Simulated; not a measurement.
# Al₂O+ (doublet): one geometry, many settings, part 2 of 2

Gaussian basis; the settings change from run to run. Earlier steps stand in the parts before.

**6. CASSCF(5,6)/STO-3G**

File in.yaml:

```yaml
crystal:
  periodic: [false, false, false]
  atoms:
    - {symbol: Al, position_ang: [0.000000, 0.000000, 1.699100]}
    - {symbol: O, position_ang: [0.000000, 0.000000, 0.000000]}
    - {symbol: Al, position_ang: [0.000000, 0.000000, -1.699100]}
basis:
  gaussian: {orbitals: STO-3G, fitting: {mean_field: def2-universal-jkfit}}
total_charge: 1
magnetization: {spin_polarized: false, initial_magnetization: 1}
correlation: {active_space: {window: {electrons: 5, orbitals: 6}}}
```

Command:

```
$ dft run in.yaml --threads 1 --pin off --events-out ev --progress --plain --max-ram 2393MiB
```

Standard output:

```text
Functional definition: HF
  name "HF"
  cite "Fock, Z. Phys. 61, 126 (1930) doi:10.1007/BF01340294"
  parent pbe
  exchange = exact_x
  correlation = 0
333 factors; integrals over basis functions are off by at most 7.0e-3 eV
mean field evaluation 1: about -15005.9187 eV, gradient 4.0e1 eV
mean field evaluation 2: about -15005.4348 eV, gradient 5.4e1 eV
mean field evaluation 4: about -15014.3663 eV, gradient 5.7e-1 eV
mean field evaluation 8: about -15011.8625 eV, gradient 2.5e1 eV
mean field evaluation 16: about -15014.3568 eV, gradient 1.7e-1 eV
mean field -15014.36945143 eV, -551.7679002350 hartree, gradient 7.2e-7 eV, S^2 0.750000; 5 other end points of the search recorded, 0 dependent functions left out
reference -15014.36945143 eV, -551.7679002350 hartree; 17, 16 occupied and 6, 7 virtual orbitals, 333 factors
state -15015.69003807 eV, -551.8164308987 hartree
Total energy: -15015.69003807 eV, -551.8164308987 hartree
```

Run time: 4.5 s. Hardware: 1 thread of Arm Neoverse V1, shared host.

From the report: 300 determinants; active occupations 1.97, 1.95, 1.00, 0.03, 0.03, 0.02.

**7. NEVPT2(11,7)/cc-pVDZ**

File in.yaml:

```yaml
crystal:
  periodic: [false, false, false]
  atoms:
    - {symbol: Al, position_ang: [0.000000, 0.000000, 1.699100]}
    - {symbol: O, position_ang: [0.000000, 0.000000, 0.000000]}
    - {symbol: Al, position_ang: [0.000000, 0.000000, -1.699100]}
basis:
  gaussian: {orbitals: cc-pVDZ}
total_charge: 1
magnetization: {spin_polarized: false, initial_magnetization: 1}
correlation: {method: sc_nevpt2, electrons: outside_noble_gas, active_space: {window: {electrons: 11, orbitals: 7}}}
accuracy: high
scf: {lower_state_search: off}
```

The command is unchanged.

Standard output:

```text
Functional definition: HF
  name "HF"
  cite "Fock, Z. Phys. 61, 126 (1930) doi:10.1007/BF01340294"
  parent pbe
  exchange = exact_x
  correlation = 0
these checks for a lower state are left out or cut short: stability, starts, cluster_reference, orbital_swaps, neighbouring_geometries, increment
989 factors; integrals over basis functions are off by at most 3.4e-9 eV
mean field evaluation 1: about -15185.1170 eV, gradient 7.7e1 eV
mean field evaluation 2: about -15185.1242 eV, gradient 7.7e1 eV
mean field evaluation 4: about -15197.6525 eV, gradient 8.9e0 eV
mean field evaluation 8: about -15197.9039 eV, gradient 2.1e-3 eV
mean field evaluation 16: about -15197.9039 eV, gradient 2.9e-5 eV
mean field -15197.90390019 eV, -558.5126668227 hartree, gradient 6.7e-8 eV, S^2 0.750000; 0 other end points of the search recorded, 0 dependent functions left out
reference -15197.90390019 eV, -558.5126668227 hartree; 17, 16 occupied and 33, 34 virtual orbitals, 989 factors
state -15198.48328835 eV, -558.5339589448 hartree
state -15198.48328835 eV, -558.5339589448 hartree; corrected -15203.96790996 eV, -558.7355150715 hartree
Total energy: -15203.96790996 eV, -558.7355150715 hartree
Checks for a lower state left out: stability, starts, cluster_reference, orbital_swaps, neighbouring_geometries, increment
```

It took 2.4 s on 1 thread of Arm Neoverse V1, shared host.

From the report: 48 determinants; active occupations 2.00, 2.00, 2.00, 2.00, 1.93, 1.00, 0.07.

**8. HF/6-31G**

File in.yaml:

```yaml
crystal:
  periodic: [false, false, false]
  atoms:
    - {symbol: Al, position_ang: [0.000000, 0.000000, 1.699100]}
    - {symbol: O, position_ang: [0.000000, 0.000000, 0.000000]}
    - {symbol: Al, position_ang: [0.000000, 0.000000, -1.699100]}
basis:
  gaussian: {orbitals: 6-31G, fitting: {mean_field: def2-universal-jkfit}, point_charges: [{charge: 1.00, position_ang: [4.573, 0.791, -0.720]}]}
total_charge: 1
magnetization: {spin_polarized: false, initial_magnetization: 1}
hamiltonian: {xc: hf}
accuracy: high
scf: {lower_state_search: full}
output: {forces: true, orbitals: {seedname: orbitals}}
```

Launched as before.

Standard output:

```text
Functional definition: HF
  name "HF"
  cite "Fock, Z. Phys. 61, 126 (1930) doi:10.1007/BF01340294"
  parent pbe
  exchange = exact_x
  correlation = 0
333 factors; integrals over basis functions are off by at most 2.2e-3 eV
mean field evaluation 1: about -15180.6506 eV, gradient 7.7e1 eV
mean field evaluation 2: about -15172.3234 eV, gradient 9.3e1 eV
mean field evaluation 4: about -15193.5283 eV, gradient 1.5e0 eV
mean field evaluation 8: about -15193.7058 eV, gradient 9.5e-1 eV
mean field evaluation 16: about -15191.2172 eV, gradient 1.4e0 eV
mean field evaluation 32: about -15191.2068 eV, gradient 2.2e0 eV
mean field evaluation 64: about -15104.1599 eV, gradient 2.0e2 eV
mean field evaluation 96: about -15190.9148 eV, gradient 1.8e1 eV
mean field evaluation 128: about -15193.7164 eV, gradient 1.1e-2 eV
mean field -15193.71643343 eV, -558.3587802576 hartree, gradient 1.8e-8 eV, S^2 0.750000; 6 other end points of the search recorded, 0 dependent functions left out
the calculation of the forces begins
reference -15193.71643343 eV, -558.3587802576 hartree; 17, 16 occupied and 18, 19 virtual orbitals, 333 factors
Total energy: -15193.71643343 eV, -558.3587802576 hartree
Atom 0 at     0.000000     0.000000     1.699100 Å, force    -0.523624    -0.090572    -0.977055 eV/Å
Atom 1 at     0.000000     0.000000     0.000000 Å, force     0.284861     0.049273     3.076167 eV/Å
Atom 2 at     0.000000     0.000000    -1.699100 Å, force    -0.142198    -0.024596    -1.897413 eV/Å
Dipole moment:    -0.315370    -0.054550     1.428009 e Å
```

Run time: 0.87 s. Hardware: 1 thread of Arm Neoverse V1, shared host.

**9. CCSD(T) on ROHF/cc-pVDZ**

File in.yaml:

```yaml
crystal:
  periodic: [false, false, false]
  atoms:
    - {symbol: Al, position_ang: [0.000000, 0.000000, 1.699100]}
    - {symbol: O, position_ang: [0.000000, 0.000000, 0.000000]}
    - {symbol: Al, position_ang: [0.000000, 0.000000, -1.699100]}
basis:
  gaussian: {orbitals: cc-pVDZ}
total_charge: 1
magnetization: {spin_polarized: false, initial_magnetization: 1}
correlation: {method: ccsd_t, electrons: all}
scf: {lower_state_search: off}
```

Same command.

Standard output:

```text
Functional definition: HF
  name "HF"
  cite "Fock, Z. Phys. 61, 126 (1930) doi:10.1007/BF01340294"
  parent pbe
  exchange = exact_x
  correlation = 0
these checks for a lower state are left out or cut short: stability, starts, cluster_reference, orbital_swaps, neighbouring_geometries, increment
491 factors; integrals over basis functions are off by at most 5.1e-4 eV
mean field evaluation 1: about -15185.1232 eV, gradient 7.7e1 eV
mean field evaluation 2: about -15185.1265 eV, gradient 7.7e1 eV
mean field evaluation 4: about -15197.6525 eV, gradient 8.9e0 eV
mean field evaluation 8: about -15197.9037 eV, gradient 2.1e-3 eV
mean field evaluation 16: about -15197.9037 eV, gradient 3.8e-5 eV
mean field -15197.90371847 eV, -558.5126601447 hartree, gradient 5.8e-7 eV, S^2 0.750000; 0 other end points of the search recorded, 0 dependent functions left out
reference -15197.90371847 eV, -558.5126601447 hartree; 17, 16 occupied and 33, 34 virtual orbitals, 491 factors
second order -7.53077330 eV of doubles, -0.08484552 eV of singles
cycle   1  -7.40052573 eV  change   -6.4e-1 eV  update   9.2e-2
cycle   2  -7.86315882 eV  change   -4.6e-1 eV  update   4.4e-2
cycle   3  -7.93831937 eV  change   -7.5e-2 eV  update   1.7e-2
cycle   4  -7.93404660 eV  change    4.3e-3 eV  update   6.3e-3
cycle   5  -7.94087527 eV  change   -6.8e-3 eV  update   2.1e-3
cycle   6  -7.93917546 eV  change    1.7e-3 eV  update   7.7e-4
cycle   7  -7.93941680 eV  change   -2.4e-4 eV  update   2.8e-4
cycle   8  -7.93957389 eV  change   -1.6e-4 eV  update   9.8e-5
cycle   9  -7.93951720 eV  change    5.7e-5 eV  update   3.4e-5
cycle  10  -7.93954520 eV  change   -2.8e-5 eV  update   1.2e-5
cycle  11  -7.93954172 eV  change    3.5e-6 eV  update   4.7e-6
perturbative correction -0.30335779 eV, -0.0111481931 hartree
WARN: these amplitudes may be one of several solutions (largest doubles amplitude 0.08, level shift 4.48 eV)
Total energy: -15206.14661798 eV, -558.8155811143 hartree
Checks for a lower state left out: stability, starts, cluster_reference, orbital_swaps, neighbouring_geometries, increment
```

Run time: 8 s. Hardware: 1 thread of Arm Neoverse V1, shared host.

From the report: correlation -8.2429 eV; T1 0.017; largest double amplitude 0.08. The report flags that the cluster equations may have other roots.

**10. CISD/STO-3G**

Edit in.yaml of step 9 so:

```diff
@@ -7,6 +7,5 @@
 basis:
-  gaussian: {orbitals: cc-pVDZ}
+  gaussian: {orbitals: STO-3G}
 total_charge: 1
 magnetization: {spin_polarized: false, initial_magnetization: 1}
-correlation: {method: ccsd_t, electrons: all}
-scf: {lower_state_search: off}
+correlation: {active_space: {ras: {orbitals: [5, 1, 6], electrons: 11, max_holes: 2, max_particles: 2}, fixed_orbitals: true}}
```

The command is unchanged.

Standard output:

```text
Functional definition: HF
  name "HF"
  cite "Fock, Z. Phys. 61, 126 (1930) doi:10.1007/BF01340294"
  parent pbe
  exchange = exact_x
  correlation = 0
260 factors; integrals over basis functions are off by at most 3.1e-5 eV
mean field evaluation 1: about -15005.8848 eV, gradient 4.0e1 eV
mean field evaluation 2: about -15005.9319 eV, gradient 4.0e1 eV
mean field evaluation 4: about -15014.3153 eV, gradient 2.2e0 eV
mean field evaluation 8: about -15014.3544 eV, gradient 3.4e-2 eV
mean field evaluation 16: about -15013.9946 eV, gradient 1.2e-4 eV
mean field evaluation 32: about -15014.3517 eV, gradient 1.0e-1 eV
mean field -15014.35436181 eV, -551.7673457016 hartree, gradient 2.7e-6 eV, S^2 0.750000; 5 other end points of the search recorded, 0 dependent functions left out
reference -15014.35436181 eV, -551.7673457016 hartree; 17, 16 occupied and 6, 7 virtual orbitals, 260 factors
state -15017.72033418 eV, -551.8910429046 hartree
Total energy: -15017.72033418 eV, -551.8910429046 hartree
```

Run time: 0.36 s. Hardware: 1 thread of Arm Neoverse V1, shared host.

From the report: 334 determinants.

**11. The runs in one table**

 † marks a result that the program doubts.

| level | correlated | functions | energy (eV) | time |
| --- | --- | --- | --- | --- |
| HF/6-31G* † |  | 53 | -15197.2407 | 0.85 s |
| CCSD(T) on ROHF/cc-pVDZ † | valence | 50 | -15205.8155 | 7.5 s |
| CISD/cc-pVDZ † | valence | 50 | -15204.7390 | 4.7 s |
| HF/cc-pVDZ |  | 50 | -15198.1097 | 1.7 s |
| CASSCF(5,6)/STO-3G |  | 23 | -15015.6900 | 4.5 s |
| NEVPT2(11,7)/cc-pVDZ | outside noble gas | 50 | -15203.9679 | 2.4 s |
| HF/6-31G (beside a point charge) |  | 35 | -15193.7164 | 0.87 s |
| CCSD(T) on ROHF/cc-pVDZ † | all | 50 | -15206.1466 | 8 s |
| CISD/STO-3G | outside noble gas | 23 | -15017.7203 | 0.36 s |

**12. What came out**

This closing draws on all 2 parts.

| quantity | value |
| --- | --- |
| runs | 9 |
| quickest | CISD/STO-3G, 0.36 s |
| slowest | CCSD(T) on ROHF/cc-pVDZ †, 8 s |

In words: Total energies in different bases, with other cores or another treatment of relativity can't be set against each other. CCSD(T) on ROHF/cc-pVDZ † took 22 times as long as CISD/STO-3G; the jobs differ in more than the method.
